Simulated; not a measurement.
# C₂H₄ClNO: a spread of methods and bases, part 2 of 2

Gaussian basis; the settings change from run to run.

## 7. HSE06/6-31G

Options: density fitting with def2-universal-jkfit, finite nuclei, D3(BJ) dispersion, the search for lower states set to light.

File in.yaml:

```yaml
crystal:
  periodic: [false, false, false]
  atoms:
    - {symbol: C, position_ang: [0.975474, 0.468281, 0.807486]}
    - {symbol: N, position_ang: [0.305845, -0.486233, -0.026752]}
    - {symbol: C, position_ang: [-0.774009, -0.262136, -0.602975]}
    - {symbol: O, position_ang: [-1.395914, -1.152126, -1.379899]}
    - {symbol: Cl, position_ang: [-1.711399, 1.205589, -0.546797]}
    - {symbol: H, position_ang: [1.971134, 0.663563, 0.401387]}
    - {symbol: H, position_ang: [1.112986, 0.039822, 1.803315]}
    - {symbol: H, position_ang: [0.439503, 1.417822, 0.901528]}
    - {symbol: H, position_ang: [-0.835119, -1.940882, -1.374394]}
basis:
  gaussian: {orbitals: 6-31G, fitting: {mean_field: def2-universal-jkfit}, nuclear_model: gaussian}
hamiltonian: {xc: {name: HSE06}, dispersion: d3bj}
scf: {lower_state_search: light}
```

Run with:

```
> dft run in.yaml --threads 2 --pin off --events-out ev --progress --plain --max-ram 4352MiB
```

Standard output (excerpt; [...] marks lines left out):

```text
Functional definition: HSE06
  name "HSE06"
  cite "Heyd, Scuseria & Ernzerhof, J. Chem. Phys. 118, 8207 (2003) doi:10.1063/1.1564060"
  cite "Krukau, Vydrov, Izmaylov & Scuseria, J. Chem. Phys. 125, 224106 (2006) doi:10.1063/1.2404663"
  cite "Heyd & Scuseria, J. Chem. Phys. 120, 7274 (2004) doi:10.1063/1.1668634"
  cite "Ernzerhof & Perdew, J. Chem. Phys. 109, 3313 (1998) doi:10.1063/1.476928"
  cite "Perdew, Burke & Ernzerhof, Phys. Rev. Lett. 77, 3865 (1996) doi:10.1103/PhysRevLett.77.3865"
  parent pbe
[...]
  # The whole range is PBE's own exchange, as in plane waves. The composition of these papers is wPBEh.
[...]
504 factors; integrals over basis functions are off by at most 4.2e-2 eV
504 factors; integrals over basis functions are off by at most 1.8e-7 eV
[...]
mean field -18184.24214559 eV, -668.2585731286 hartree, gradient 1.1e-5 eV, S^2 0.000000; 0 other end points of the search recorded, 0 dependent functions left out
reference -18184.24216752 eV, -668.2585739343 hartree; 24, 24 occupied and 33, 33 virtual orbitals, 504 factors
Total energy: -18184.35926772 eV, -668.2628772875 hartree
```

Wall time 0.95 s (2 threads of Arm Neoverse V2, shared host).

## 8. B97M-V/def2-mTZVPP

This run has atoms shaken by 0.08 Å.

File in.yaml:

```yaml
crystal:
  periodic: [false, false, false]
  atoms:
    - {symbol: C, position_ang: [0.993329, 0.413465, 0.780460]}
    - {symbol: N, position_ang: [0.422488, -0.544335, 0.021539]}
    - {symbol: C, position_ang: [-0.826099, -0.381738, -0.535100]}
    - {symbol: O, position_ang: [-1.362808, -1.067325, -1.289501]}
    - {symbol: Cl, position_ang: [-1.804760, 1.180145, -0.356563]}
    - {symbol: H, position_ang: [2.062150, 0.670043, 0.418869]}
    - {symbol: H, position_ang: [0.962090, -0.006298, 1.798005]}
    - {symbol: H, position_ang: [0.467141, 1.402121, 0.862270]}
    - {symbol: H, position_ang: [-0.804680, -2.013899, -1.424217]}
basis:
  gaussian: {orbitals: def2-mTZVPP}
hamiltonian: {xc: {name: B97M-V}}
```

Launched as before.

Standard output (excerpt; [...] marks lines left out):

```text
Functional definition: B97M-V
  name "B97M-V"
  cite "Mardirossian & Head-Gordon, J. Chem. Phys. 142, 074111 (2015) doi:10.1063/1.4907719"
  cite "Becke, J. Chem. Phys. 107, 8554 (1997) doi:10.1063/1.475007"
  cite "Vydrov & Van Voorhis, J. Chem. Phys. 133, 244103 (2010) doi:10.1063/1.3521275"
  # Of w^i u^j: cxij and so on, Table III.
[...]
  gx(w, u) = cx00 + cx01*u + cx02*u^2 + (cx10 + cx11*u)*w
  gss(w, u) = css00 + css02*u^2 + css10*w + (css32*w^3 + css42*w^4)*u^2
  gos(w, u) = cos00 + cos01*u + cos03*u^3 + cos10*w + cos32*w^3*u^2
[...]
      + integral(e_c_pw_mod_opposite_spin*gos(b97_w_opposite, b97_u_opposite)) + vv10(b, c)
1167 factors; their error is unknown
[...]
mean field -18194.63656036 eV, -668.6405608258 hartree, gradient 1.8e-5 eV, S^2 0.000000; 0 other end points of the search recorded, 0 dependent functions left out
reference -18194.63660440 eV, -668.6405624442 hartree; 24, 24 occupied and 109, 109 virtual orbitals, 1167 factors
Total energy: -18194.63660440 eV, -668.6405624442 hartree
```

Wall time 8.5 s (2 threads of Arm Neoverse V2, shared host).

## 9. wB97X/def2-TZVPP

Options: high accuracy.

File in.yaml:

```yaml
crystal:
  periodic: [false, false, false]
  atoms:
    - {symbol: C, position_ang: [0.975474, 0.468281, 0.807486]}
    - {symbol: N, position_ang: [0.305845, -0.486233, -0.026752]}
    - {symbol: C, position_ang: [-0.774009, -0.262136, -0.602975]}
    - {symbol: O, position_ang: [-1.395914, -1.152126, -1.379899]}
    - {symbol: Cl, position_ang: [-1.711399, 1.205589, -0.546797]}
    - {symbol: H, position_ang: [1.971134, 0.663563, 0.401387]}
    - {symbol: H, position_ang: [1.112986, 0.039822, 1.803315]}
    - {symbol: H, position_ang: [0.439503, 1.417822, 0.901528]}
    - {symbol: H, position_ang: [-0.835119, -1.940882, -1.374394]}
basis:
  gaussian: {orbitals: def2-TZVPP}
hamiltonian: {xc: {name: wB97X}}
accuracy: high
output: {forces: true}
```

Launched as before.

Standard output (excerpt; [...] marks lines left out):

```text
Functional definition: wB97X
  name "wB97X"
  cite "Chai & Head-Gordon, J. Chem. Phys. 128, 084106 (2008) doi:10.1063/1.2834918"
  cite "Becke, J. Chem. Phys. 107, 8554 (1997) doi:10.1063/1.475007"
[...]
  # The coefficients of nought are those of the uniform gas.
[...]
      + exact_x_lr(omega)
[...]
      + integral(e_c_pw_opposite_spin*poly(b97_u_opposite, 1, cos1, cos2, cos3, cos4))
3877 factors; integrals over basis functions are off by at most 4.8e-8 eV
431 factors; integrals over basis functions are off by at most 2.0e-9 eV
[...]
mean field -18199.76908097 eV, -668.8291774790 hartree, gradient 4.7e-8 eV, S^2 0.000000; 0 other end points of the search recorded, 0 dependent functions left out
[...]
reference -18199.76907798 eV, -668.8291773693 hartree; 24, 24 occupied and 198, 198 virtual orbitals, 3877 factors
Total energy: -18199.76907798 eV, -668.8291773693 hartree
Atom 0 at     0.975474     0.468281     0.807486 Å, force     0.160782     0.176132     0.176199 eV/Å
Atom 1 at     0.305845    -0.486233    -0.026752 Å, force    -0.199975    -0.127156    -0.182002 eV/Å
Atom 2 at    -0.774009    -0.262136    -0.602975 Å, force     0.091958     0.140623     0.120627 eV/Å
Atom 3 at    -1.395914    -1.152126    -1.379899 Å, force     0.104380    -0.268490    -0.052355 eV/Å
Atom 4 at    -1.711399     1.205589    -0.546797 Å, force     0.026775    -0.023048     0.006313 eV/Å
Atom 5 at     1.971134     0.663563     0.401387 Å, force    -0.073122    -0.009460     0.021892 eV/Å
Atom 6 at     1.112986     0.039822     1.803315 Å, force    -0.018461     0.030978    -0.067515 eV/Å
Atom 7 at     0.439503     1.417822     0.901528 Å, force     0.039588    -0.049912     0.002311 eV/Å
Atom 8 at    -0.835119    -1.940882    -1.374394 Å, force    -0.131925     0.130334    -0.025470 eV/Å
Dipole moment:     0.202867    -0.082475     0.090107 e Å
```

Run time: 56 s. Hardware: 2 threads of Arm Neoverse V2, shared host; peak memory 1.6 GiB.

Largest force 0.299 eV/Å, dipole 1.14 D.

## 10. wPBEh/6-31++G**

This run has charge -1, multiplicity 2, a point charge of -1.00 e beside it.

in.yaml, as its differences from that of step 9:

```diff
@@ -13,5 +13,5 @@
 basis:
-  gaussian: {orbitals: def2-TZVPP}
-hamiltonian: {xc: {name: wB97X}}
-accuracy: high
-output: {forces: true}
+  gaussian: {orbitals: "6-31++G**", point_charges: [{charge: -1.00, position_ang: [5.996, -0.039, -0.680]}]}
+total_charge: -1
+magnetization: {spin_polarized: true, initial_magnetization: 1}
+hamiltonian: {xc: {name: wPBEh}}
```

Same command.

Standard output (excerpt; [...] marks lines left out):

```text
Functional definition: wPBEh
  name "wPBEh"
  cite "Heyd, Scuseria & Ernzerhof, J. Chem. Phys. 118, 8207 (2003) doi:10.1063/1.1564060"
  cite "Krukau, Vydrov, Izmaylov & Scuseria, J. Chem. Phys. 125, 224106 (2006) doi:10.1063/1.2404663"
  cite "Heyd & Scuseria, J. Chem. Phys. 120, 7274 (2004) doi:10.1063/1.1668634"
  cite "Ernzerhof & Perdew, J. Chem. Phys. 109, 3313 (1998) doi:10.1063/1.476928"
  cite "Perdew, Burke & Ernzerhof, Phys. Rev. Lett. 77, 3865 (1996) doi:10.1103/PhysRevLett.77.3865"
  parent pbe
[...]
1267 factors; their error is unknown
127 factors; integrals over basis functions are off by at most 1.1e-6 eV
[...]
a density is far from that of the atoms, so the factors are made again for it
1168 factors; integrals over basis functions are off by at most 1.3e-3 eV
130 factors; integrals over basis functions are off by at most 9.3e-7 eV
mean field -18186.56891162 eV, -668.3440802027 hartree, gradient 2.9e-5 eV, S^2 0.750240; 0 other end points of the search recorded, 0 dependent functions left out
reference -18186.56895420 eV, -668.3440817675 hartree; 25, 24 occupied and 98, 99 virtual orbitals, 1168 factors
Total energy: -18186.56895420 eV, -668.3440817675 hartree
```

Wall time 16 s (2 threads of Arm Neoverse V2, shared host); peak memory 0.48 GiB.

⟨S²⟩ 0.750.

## 11. The runs in one table

```csv
level,charge,multiplicity,geometry,functions,energy (eV),time
B3LYP5/def2-TZVP,0,1,relaxed,185,-18196.808,15 s
PBE/def2-SVPD,0,1,shaken,142,-18179.071,2.6 s
RPBE/def2-TZVP,0,1,scaled,185,-18192.338,3.7 s
RPBE/6-31G*,-1,2,"relaxed, point charge",87,-18195.001,6 s
BHLYP/aug-cc-pVDZ,0,1,scaled,155,-18193.888,6 s
HSE06/6-31G,0,1,relaxed,57,-18184.359,0.95 s
B97M-V/def2-mTZVPP,0,1,shaken,133,-18194.637,8.5 s
wB97X/def2-TZVPP,0,1,relaxed,222,-18199.769,56 s
wPBEh/6-31++G**,-1,2,"relaxed, point charge",123,-18186.569,16 s
```

## 12. What came out

What follows sums up all 2 parts.

| quantity | value |
| --- | --- |
| runs | 9 |
| quickest | HSE06/6-31G, 0.95 s |
| slowest | wB97X/def2-TZVPP, 56 s |
| spread of total energies, same state and geometry | 15.4 eV |

wB97X/def2-TZVPP took 58 times as long as HSE06/6-31G. The jobs differ in tasks and options as well as level. Total energies at one charge and spin differ by 15 eV between levels, so only differences within one level mean anything. At the PBE0-D4/def2-TZVP geometry and in the same state, runs without warnings or point charges leave forces up to 0.30 eV/Å (wB97X/def2-TZVPP), against 9.2 eV/Å where the atoms were moved.
